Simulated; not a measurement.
# SiH2O (singlet): CAM-B3LYP, wB97M-V, B2PLYP, RKS PBE0 over a scan of the distance Si1–O2, cc-pVTZ, part 2 of 2

Gaussian basis; cc-pVTZ, all electrons in the functionals, frozen cores in the correlation of double hybrids and RPA. The steps go on from the part before.

## (13) wB97M-V, 4.498 Å

Input file in.yaml:

```yaml
crystal:
  periodic: [false, false, false]
  atoms:
    - {symbol: Si, position_ang: [0.000000, -0.296018, 1.638953]}
    - {symbol: O, position_ang: [0.000000, 0.465628, -2.794093]}
    - {symbol: H, position_ang: [0.000000, 1.189123, 2.013462]}
    - {symbol: H, position_ang: [0.000000, -0.331891, -3.330027]}
basis:
  gaussian: {orbitals: cc-pVTZ}
magnetization: {spin_polarized: true, initial_magnetization: 0}
hamiltonian: {xc: {name: wB97M-V}}
output: {orbitals: {seedname: orbitals}}
```

On the command line:

```
dft run in.yaml --threads 1 --pin off --events-out ev --progress --plain --max-ram 8192MiB --backend cpu
```

What it wrote, shortened:

```text
Functional definition: wB97M-V
  name "wB97M-V"
  cite "Mardirossian & Head-Gordon, J. Chem. Phys. 144, 214110 (2016) doi:10.1063/1.4952647"
  cite "Becke, J. Chem. Phys. 107, 8554 (1997) doi:10.1063/1.475007"
  cite "Vydrov & Van Voorhis, J. Chem. Phys. 133, 244103 (2010) doi:10.1063/1.3521275"
  # Of w^i u^j: cxij and so on, Table III.
[...]
  gx(w, u) = 1 - cx + cx01*u + cx10*w
[...]
      + integral(e_c_pw_mod_opposite_spin*gos(b97_w_opposite, b97_u_opposite)) + vv10(b, c)
571 factors; their error is unknown
121 factors; integrals over basis functions are off by at most 9.3e-5 eV
[...]
mean field -9951.38158436 eV, -365.7065279366 hartree, gradient 1.5e-6 eV, S^2 1.003950; 5 other end points of the search recorded, 0 dependent functions left out
reference -9951.38162256 eV, -365.7065293402 hartree; 12, 12 occupied and 80, 80 virtual orbitals, 571 factors
Total energy: -9951.38162256 eV, -365.7065293402 hartree
```

It took 46 s on 1 thread of AMD EPYC 7R13, shared host; peak memory 0.26 GiB.

From the report: ⟨S²⟩ of the determinant 1.004 (pure singlet: 0.00). The determinant is far from a pure spin state, so its energy mixes those of several spin states (harmless only where they are near-degenerate, as at dissociation).

From 1.657 Å: +517.9 kJ/mol.

## (14) B2PLYP, 1.508 Å

Input file in.yaml:

```yaml
crystal:
  periodic: [false, false, false]
  atoms:
    - {symbol: Si, position_ang: [0.000000, -0.109237, 0.551822]}
    - {symbol: O, position_ang: [0.000000, 0.146113, -0.934402]}
    - {symbol: H, position_ang: [0.000000, 1.375904, 0.926331]}
    - {symbol: H, position_ang: [0.000000, -0.651406, -1.470336]}
basis:
  gaussian: {orbitals: cc-pVTZ}
magnetization: {spin_polarized: true, initial_magnetization: 0}
hamiltonian: {xc: {name: B2PLYP}}
correlation: {electrons: outside_noble_gas}
```

Launched as before.

What it wrote, shortened:

```text
Functional definition: B2PLYP
  name "B2PLYP"
  cite "Grimme, J. Chem. Phys. 124, 034108 (2006) doi:10.1063/1.2148954"
  cite "Becke, Phys. Rev. A 38, 3098 (1988) doi:10.1103/PhysRevA.38.3098"
  cite "Lee, Yang & Parr, Phys. Rev. B 37, 785 (1988) doi:10.1103/PhysRevB.37.785"
[...]
541 factors; integrals over basis functions are off by at most 1.1e-3 eV
[...]
mean field -9949.79193730 eV, -365.6481094846 hartree, gradient 3.9e-6 eV, S^2 0.000000; 2 other end points of the search recorded, 0 dependent functions left out
6 core orbitals not correlated: weight in the atoms' cores, before any rotation towards them, 1.000 or more for the frozen orbitals, at most 0.000 for the correlated occupied ones
reference -9949.79205084 eV, -365.6481136569 hartree; 6, 6 occupied and 80, 80 virtual orbitals, 541 factors
second order -11.34023428 eV of doubles, -0.00000000 eV of singles
Total energy: -9952.85391409 eV, -365.7606350561 hartree
```

Run time: 4.4 s. Hardware: 1 thread of AMD EPYC 7R13, shared host.

From the report: ⟨S²⟩ of the determinant 0.000 (pure singlet: 0.00).

## (15) B2PLYP, 1.657 Å

Input file in.yaml:

```yaml
crystal:
  periodic: [false, false, false]
  atoms:
    - {symbol: Si, position_ang: [0.000000, -0.118572, 0.606157]}
    - {symbol: O, position_ang: [0.000000, 0.162082, -1.027349]}
    - {symbol: H, position_ang: [0.000000, 1.366569, 0.980666]}
    - {symbol: H, position_ang: [0.000000, -0.635437, -1.563283]}
basis:
  gaussian: {orbitals: cc-pVTZ}
magnetization: {spin_polarized: true, initial_magnetization: 0}
hamiltonian: {xc: {name: B2PLYP}}
correlation: {electrons: outside_noble_gas}
```

Launched as before.

What it wrote, shortened:

```text
Functional definition: B2PLYP
  name "B2PLYP"
  cite "Grimme, J. Chem. Phys. 124, 034108 (2006) doi:10.1063/1.2148954"
  cite "Becke, Phys. Rev. A 38, 3098 (1988) doi:10.1103/PhysRevA.38.3098"
  cite "Lee, Yang & Parr, Phys. Rev. B 37, 785 (1988) doi:10.1103/PhysRevB.37.785"
[...]
542 factors; integrals over basis functions are off by at most 1.2e-3 eV
[...]
mean field -9950.23840987 eV, -365.6645170490 hartree, gradient 6.2e-6 eV, S^2 0.000000; 2 other end points of the search recorded, 0 dependent functions left out
6 core orbitals not correlated: weight in the atoms' cores, before any rotation towards them, 1.000 or more for the frozen orbitals, at most 0.000 for the correlated occupied ones
reference -9950.23852285 eV, -365.6645212009 hartree; 6, 6 occupied and 80, 80 virtual orbitals, 542 factors
second order -11.56689270 eV of doubles, -0.00000000 eV of singles
Total energy: -9953.36158388 eV, -365.7792915769 hartree
```

It took 5 s on 1 thread of AMD EPYC 7R13, shared host.

From the report: ⟨S²⟩ of the determinant 0.000 (pure singlet: 0.00).

## (16) B2PLYP, 1.854 Å

Input file in.yaml:

```yaml
crystal:
  periodic: [false, false, false]
  atoms:
    - {symbol: Si, position_ang: [0.000000, -0.130851, 0.677624]}
    - {symbol: O, position_ang: [0.000000, 0.183087, -1.149604]}
    - {symbol: H, position_ang: [0.000000, 1.354290, 1.052133]}
    - {symbol: H, position_ang: [0.000000, -0.614432, -1.685538]}
basis:
  gaussian: {orbitals: cc-pVTZ}
magnetization: {spin_polarized: true, initial_magnetization: 0}
hamiltonian: {xc: {name: B2PLYP}}
correlation: {electrons: outside_noble_gas}
```

The command is unchanged.

What it wrote, shortened:

```text
Functional definition: B2PLYP
  name "B2PLYP"
  cite "Grimme, J. Chem. Phys. 124, 034108 (2006) doi:10.1063/1.2148954"
  cite "Becke, Phys. Rev. A 38, 3098 (1988) doi:10.1103/PhysRevA.38.3098"
  cite "Lee, Yang & Parr, Phys. Rev. B 37, 785 (1988) doi:10.1103/PhysRevB.37.785"
[...]
543 factors; integrals over basis functions are off by at most 9.9e-4 eV
[...]
mean field -9949.80309295 eV, -365.6485194471 hartree, gradient 2.0e-6 eV, S^2 0.000000; 2 other end points of the search recorded, 0 dependent functions left out
6 core orbitals not correlated: weight in the atoms' cores, before any rotation towards them, 1.000 or more for the frozen orbitals, at most 0.000 for the correlated occupied ones
reference -9949.80320743 eV, -365.6485236542 hartree; 6, 6 occupied and 80, 80 virtual orbitals, 543 factors
second order -11.85175449 eV of doubles, -0.00000000 eV of singles
Total energy: -9953.00318114 eV, -365.7661205190 hartree
```

Wall time 4.5 s (1 thread of AMD EPYC 7R13, shared host).

From the report: ⟨S²⟩ of the determinant 0.000 (pure singlet: 0.00).

From 1.657 Å: +34.6 kJ/mol.

## (17) B2PLYP, 2.341 Å

Input file in.yaml:

```yaml
crystal:
  periodic: [false, false, false]
  atoms:
    - {symbol: Si, position_ang: [0.000000, -0.161273, 0.854692]}
    - {symbol: O, position_ang: [0.000000, 0.235128, -1.452503]}
    - {symbol: H, position_ang: [0.000000, 1.323868, 1.229201]}
    - {symbol: H, position_ang: [0.000000, -0.562391, -1.988437]}
basis:
  gaussian: {orbitals: cc-pVTZ}
magnetization: {spin_polarized: true, initial_magnetization: 0}
hamiltonian: {xc: {name: B2PLYP}}
correlation: {electrons: outside_noble_gas}
```

Same command.

What it wrote, shortened:

```text
Functional definition: B2PLYP
  name "B2PLYP"
  cite "Grimme, J. Chem. Phys. 124, 034108 (2006) doi:10.1063/1.2148954"
  cite "Becke, Phys. Rev. A 38, 3098 (1988) doi:10.1103/PhysRevA.38.3098"
  cite "Lee, Yang & Parr, Phys. Rev. B 37, 785 (1988) doi:10.1103/PhysRevB.37.785"
[...]
543 factors; integrals over basis functions are off by at most 1.0e-3 eV
[...]
mean field -9947.63694056 eV, -365.5689148151 hartree, gradient 3.2e-6 eV, S^2 0.000000; 6 other end points of the search recorded, 0 dependent functions left out
6 core orbitals not correlated: weight in the atoms' cores, before any rotation towards them, 1.000 or more for the frozen orbitals, at most 0.000 for the correlated occupied ones
reference -9947.63705881 eV, -365.5689191608 hartree; 6, 6 occupied and 80, 80 virtual orbitals, 543 factors
second order -12.44046088 eV of doubles, -0.00000000 eV of singles
Total energy: -9950.99598325 eV, -365.6923573571 hartree
```

Run time: 10 s. Hardware: 1 thread of AMD EPYC 7R13, shared host.

From the report: ⟨S²⟩ of the determinant 0.000 (pure singlet: 0.00).

From 1.657 Å: +228.2 kJ/mol.

## (18) B2PLYP, 3.050 Å

Input file in.yaml:

```yaml
crystal:
  periodic: [false, false, false]
  atoms:
    - {symbol: Si, position_ang: [0.000000, -0.205563, 1.112476]}
    - {symbol: O, position_ang: [0.000000, 0.310893, -1.893480]}
    - {symbol: H, position_ang: [0.000000, 1.279578, 1.486985]}
    - {symbol: H, position_ang: [0.000000, -0.486626, -2.429414]}
basis:
  gaussian: {orbitals: cc-pVTZ}
magnetization: {spin_polarized: true, initial_magnetization: 0}
hamiltonian: {xc: {name: B2PLYP}}
correlation: {electrons: outside_noble_gas}
```

The command is unchanged.

What it wrote, shortened:

```text
Functional definition: B2PLYP
  name "B2PLYP"
  cite "Grimme, J. Chem. Phys. 124, 034108 (2006) doi:10.1063/1.2148954"
  cite "Becke, Phys. Rev. A 38, 3098 (1988) doi:10.1103/PhysRevA.38.3098"
  cite "Lee, Yang & Parr, Phys. Rev. B 37, 785 (1988) doi:10.1103/PhysRevB.37.785"
[...]
540 factors; integrals over basis functions are off by at most 8.4e-4 eV
[...]
mean field -9945.94390576 eV, -365.5066969339 hartree, gradient 4.6e-6 eV, S^2 0.799894; 10 other end points of the search recorded, 0 dependent functions left out
6 core orbitals not correlated: weight in the atoms' cores, before any rotation towards them, 1.000 or more for the frozen orbitals, at most 0.000 for the correlated occupied ones
reference -9945.94403080 eV, -365.5067015289 hartree; 6, 6 occupied and 80, 80 virtual orbitals, 540 factors
second order -9.98220923 eV of doubles, -0.00000000 eV of singles
Total energy: -9948.63922729 eV, -365.6057481731 hartree
```

Wall time 23 s (1 thread of AMD EPYC 7R13, shared host).

From the report: ⟨S²⟩ of the determinant 0.800 (pure singlet: 0.00). The determinant is far from a pure spin state, so its energy mixes those of several spin states (harmless only where they are near-degenerate, as at dissociation).

From 1.657 Å: +455.6 kJ/mol.

## (19) B2PLYP, 4.498 Å

Input file in.yaml:

```yaml
crystal:
  periodic: [false, false, false]
  atoms:
    - {symbol: Si, position_ang: [0.000000, -0.296018, 1.638953]}
    - {symbol: O, position_ang: [0.000000, 0.465628, -2.794093]}
    - {symbol: H, position_ang: [0.000000, 1.189123, 2.013462]}
    - {symbol: H, position_ang: [0.000000, -0.331891, -3.330027]}
basis:
  gaussian: {orbitals: cc-pVTZ}
magnetization: {spin_polarized: true, initial_magnetization: 0}
hamiltonian: {xc: {name: B2PLYP}}
correlation: {electrons: outside_noble_gas}
```

The command is unchanged.

What it wrote, shortened:

```text
Functional definition: B2PLYP
  name "B2PLYP"
  cite "Grimme, J. Chem. Phys. 124, 034108 (2006) doi:10.1063/1.2148954"
  cite "Becke, Phys. Rev. A 38, 3098 (1988) doi:10.1103/PhysRevA.38.3098"
  cite "Lee, Yang & Parr, Phys. Rev. B 37, 785 (1988) doi:10.1103/PhysRevB.37.785"
[...]
542 factors; integrals over basis functions are off by at most 7.3e-4 eV
[...]
mean field -9945.66966876 eV, -365.4966189100 hartree, gradient 9.7e-9 eV, S^2 1.012586; 9 other end points of the search recorded, 0 dependent functions left out
6 core orbitals not correlated: weight in the atoms' cores, before any rotation towards them, 1.000 or more for the frozen orbitals, at most 0.000 for the correlated occupied ones
reference -9945.66981071 eV, -365.4966241263 hartree; 6, 6 occupied and 80, 80 virtual orbitals, 542 factors
second order -9.20268599 eV of doubles, -0.00000000 eV of singles
Total energy: -9948.15453592 eV, -365.5879360939 hartree
```

It took 31 s on 1 thread of AMD EPYC 7R13, shared host.

From the report: ⟨S²⟩ of the determinant 1.013 (pure singlet: 0.00). The determinant is far from a pure spin state, so its energy mixes those of several spin states (harmless only where they are near-degenerate, as at dissociation).

From 1.657 Å: +502.4 kJ/mol.

## (20) RKS PBE0, 1.508 Å

Input file in.yaml:

```yaml
crystal:
  periodic: [false, false, false]
  atoms:
    - {symbol: Si, position_ang: [0.000000, -0.109237, 0.551822]}
    - {symbol: O, position_ang: [0.000000, 0.146113, -0.934402]}
    - {symbol: H, position_ang: [0.000000, 1.375904, 0.926331]}
    - {symbol: H, position_ang: [0.000000, -0.651406, -1.470336]}
basis:
  gaussian: {orbitals: cc-pVTZ}
hamiltonian: {xc: {name: PBE0}}
```

Same command.

What it wrote, shortened:

```text
Functional definition: PBE0
  name "PBE0"
  cite "Adamo & Barone, J. Chem. Phys. 110, 6158 (1999) doi:10.1063/1.478522"
  cite "Perdew, Burke & Ernzerhof, Phys. Rev. Lett. 77, 3865 (1996) doi:10.1103/PhysRevLett.77.3865"
  parent pbe
[...]
571 factors; their error is unknown
[...]
mean field -9951.78585993 eV, -365.7213847896 hartree, gradient 1.3e-5 eV, S^2 0.000000; 0 other end points of the search recorded, 0 dependent functions left out
reference -9951.78587972 eV, -365.7213855171 hartree; 12, 12 occupied and 80, 80 virtual orbitals, 571 factors
Total energy: -9951.78587972 eV, -365.7213855171 hartree
```

Wall time 1.5 s (1 thread of AMD EPYC 7R13, shared host).

## (21) RKS PBE0, 1.657 Å

Input file in.yaml:

```yaml
crystal:
  periodic: [false, false, false]
  atoms:
    - {symbol: Si, position_ang: [0.000000, -0.118572, 0.606157]}
    - {symbol: O, position_ang: [0.000000, 0.162082, -1.027349]}
    - {symbol: H, position_ang: [0.000000, 1.366569, 0.980666]}
    - {symbol: H, position_ang: [0.000000, -0.635437, -1.563283]}
basis:
  gaussian: {orbitals: cc-pVTZ}
hamiltonian: {xc: {name: PBE0}}
```

The command is unchanged.

What it wrote, shortened:

```text
Functional definition: PBE0
  name "PBE0"
  cite "Adamo & Barone, J. Chem. Phys. 110, 6158 (1999) doi:10.1063/1.478522"
  cite "Perdew, Burke & Ernzerhof, Phys. Rev. Lett. 77, 3865 (1996) doi:10.1103/PhysRevLett.77.3865"
  parent pbe
[...]
571 factors; their error is unknown
[...]
mean field -9952.26748221 eV, -365.7390840821 hartree, gradient 2.2e-5 eV, S^2 0.000000; 0 other end points of the search recorded, 0 dependent functions left out
reference -9952.26750209 eV, -365.7390848126 hartree; 12, 12 occupied and 80, 80 virtual orbitals, 571 factors
Total energy: -9952.26750209 eV, -365.7390848126 hartree
```

Run time: 0.93 s. Hardware: 1 thread of AMD EPYC 7R13, shared host.

## (22) RKS PBE0, 1.854 Å

Input file in.yaml:

```yaml
crystal:
  periodic: [false, false, false]
  atoms:
    - {symbol: Si, position_ang: [0.000000, -0.130851, 0.677624]}
    - {symbol: O, position_ang: [0.000000, 0.183087, -1.149604]}
    - {symbol: H, position_ang: [0.000000, 1.354290, 1.052133]}
    - {symbol: H, position_ang: [0.000000, -0.614432, -1.685538]}
basis:
  gaussian: {orbitals: cc-pVTZ}
hamiltonian: {xc: {name: PBE0}}
```

Same command.

What it wrote, shortened:

```text
Functional definition: PBE0
  name "PBE0"
  cite "Adamo & Barone, J. Chem. Phys. 110, 6158 (1999) doi:10.1063/1.478522"
  cite "Perdew, Burke & Ernzerhof, Phys. Rev. Lett. 77, 3865 (1996) doi:10.1103/PhysRevLett.77.3865"
  parent pbe
[...]
571 factors; their error is unknown
[...]
mean field -9951.87928262 eV, -365.7248180104 hartree, gradient 5.6e-5 eV, S^2 0.000000; 0 other end points of the search recorded, 0 dependent functions left out
reference -9951.87930294 eV, -365.7248187569 hartree; 12, 12 occupied and 80, 80 virtual orbitals, 571 factors
Total energy: -9951.87930294 eV, -365.7248187569 hartree
```

Wall time 1.6 s (1 thread of AMD EPYC 7R13, shared host).

From 1.657 Å: +37.5 kJ/mol.

## (23) RKS PBE0, 2.341 Å

Input file in.yaml:

```yaml
crystal:
  periodic: [false, false, false]
  atoms:
    - {symbol: Si, position_ang: [0.000000, -0.161273, 0.854692]}
    - {symbol: O, position_ang: [0.000000, 0.235128, -1.452503]}
    - {symbol: H, position_ang: [0.000000, 1.323868, 1.229201]}
    - {symbol: H, position_ang: [0.000000, -0.562391, -1.988437]}
basis:
  gaussian: {orbitals: cc-pVTZ}
hamiltonian: {xc: {name: PBE0}}
```

The command is unchanged.

What it wrote, shortened:

```text
Functional definition: PBE0
  name "PBE0"
  cite "Adamo & Barone, J. Chem. Phys. 110, 6158 (1999) doi:10.1063/1.478522"
  cite "Perdew, Burke & Ernzerhof, Phys. Rev. Lett. 77, 3865 (1996) doi:10.1103/PhysRevLett.77.3865"
  parent pbe
[...]
571 factors; their error is unknown
[...]
mean field -9949.80723343 eV, -365.6486716071 hartree, gradient 1.8e-5 eV, S^2 0.000000; 0 other end points of the search recorded, 0 dependent functions left out
reference -9949.80725475 eV, -365.6486723903 hartree; 12, 12 occupied and 80, 80 virtual orbitals, 571 factors
Total energy: -9949.80725475 eV, -365.6486723903 hartree
```

Wall time 1.6 s (1 thread of AMD EPYC 7R13, shared host).

From 1.657 Å: +237.4 kJ/mol.

## (24) RKS PBE0, 3.050 Å

Input file in.yaml:

```yaml
crystal:
  periodic: [false, false, false]
  atoms:
    - {symbol: Si, position_ang: [0.000000, -0.205563, 1.112476]}
    - {symbol: O, position_ang: [0.000000, 0.310893, -1.893480]}
    - {symbol: H, position_ang: [0.000000, 1.279578, 1.486985]}
    - {symbol: H, position_ang: [0.000000, -0.486626, -2.429414]}
basis:
  gaussian: {orbitals: cc-pVTZ}
hamiltonian: {xc: {name: PBE0}}
```

The command is unchanged.

What it wrote, shortened:

```text
Functional definition: PBE0
  name "PBE0"
  cite "Adamo & Barone, J. Chem. Phys. 110, 6158 (1999) doi:10.1063/1.478522"
  cite "Perdew, Burke & Ernzerhof, Phys. Rev. Lett. 77, 3865 (1996) doi:10.1103/PhysRevLett.77.3865"
  parent pbe
[...]
571 factors; their error is unknown
[...]
mean field -9947.50307433 eV, -365.5639953221 hartree, gradient 9.5e-6 eV, S^2 0.000000; 0 other end points of the search recorded, 0 dependent functions left out
reference -9947.50309653 eV, -365.5639961376 hartree; 12, 12 occupied and 80, 80 virtual orbitals, 571 factors
Total energy: -9947.50309653 eV, -365.5639961376 hartree
```

Run time: 1.4 s. Hardware: 1 thread of AMD EPYC 7R13, shared host.

From 1.657 Å: +459.7 kJ/mol.

## (25) RKS PBE0, 4.498 Å

Input file in.yaml:

```yaml
crystal:
  periodic: [false, false, false]
  atoms:
    - {symbol: Si, position_ang: [0.000000, -0.296018, 1.638953]}
    - {symbol: O, position_ang: [0.000000, 0.465628, -2.794093]}
    - {symbol: H, position_ang: [0.000000, 1.189123, 2.013462]}
    - {symbol: H, position_ang: [0.000000, -0.331891, -3.330027]}
basis:
  gaussian: {orbitals: cc-pVTZ}
hamiltonian: {xc: {name: PBE0}}
```

Same command.

What it wrote, shortened:

```text
Functional definition: PBE0
  name "PBE0"
  cite "Adamo & Barone, J. Chem. Phys. 110, 6158 (1999) doi:10.1063/1.478522"
  cite "Perdew, Burke & Ernzerhof, Phys. Rev. Lett. 77, 3865 (1996) doi:10.1103/PhysRevLett.77.3865"
  parent pbe
[...]
571 factors; their error is unknown
[...]
mean field -9945.70633952 eV, -365.4979665356 hartree, gradient 4.0e-6 eV, S^2 0.000000; 2 other end points of the search recorded, 0 dependent functions left out
reference -9945.70636362 eV, -365.4979674210 hartree; 12, 12 occupied and 80, 80 virtual orbitals, 571 factors
Total energy: -9945.70636362 eV, -365.4979674210 hartree
```

It took 7 s on 1 thread of AMD EPYC 7R13, shared host.

From 1.657 Å: +633.1 kJ/mol.

## (26) Against the wave-function levels

No level is safe as a reference over these points; UCCSD(T) serves as a yardstick only. It comes from earlier runs at the same points. Energies in kJ/mol, counted from 1.657 Å; blanks weren't run or aren't comparable.

```csv
level,1.508 Å,1.657 Å,1.854 Å,2.341 Å,3.050 Å,4.498 Å
UCCSD(T),49.2,0.0,36.6,237.1,435.3,496.0
CAM-B3LYP,45.2,0.0,39.0,243.2,446.3,502.2
wB97M-V,47.9,0.0,36.7,240.8,460.5,517.9
B2PLYP,49.0,0.0,34.6,228.2,455.6,502.4
RKS PBE0,46.5,0.0,37.5,237.4,459.7,633.1
```

Largest miss and mean time a point (UCCSD(T) took 3.4 min a point; shared hosts):

```csv
level,largest miss (kJ/mol),where,time a point
CAM-B3LYP,+11.0,3.050 Å,9.6 s
wB97M-V,+25.2,3.050 Å,18 s
B2PLYP,+20.3,3.050 Å,13 s
RKS PBE0,+137.1,4.498 Å,2.3 s
```

## (27) Summary of results

This closing draws on all 2 parts.

| quantity | value |
| --- | --- |
| span of the UCCSD(T) curve | 496.0 kJ/mol |
| largest miss, CAM-B3LYP | +11.0 kJ/mol (3.050 Å) |
| largest miss, wB97M-V | +25.2 kJ/mol (3.050 Å) |
| largest miss, B2PLYP | +20.3 kJ/mol (3.050 Å) |
| largest miss, RKS PBE0 | +137.1 kJ/mol (4.498 Å) |

Of the functionals, CAM-B3LYP keep the smallest largest miss at the points compared (at most 11.0 kJ/mol) and RKS PBE0 strays most (137.1 kJ/mol, at 4.498 Å). CAM-B3LYP, wB97M-V, B2PLYP clearly break the spin symmetry at some points (⟨S²⟩ up to 1.01 above the pure value), so energy there is bought with a mixed spin. Functionals and the yardstick converge differently with the basis, so part of each miss in cc-pVTZ is the basis. The yardstick itself may be off where one determinant is a poor start.
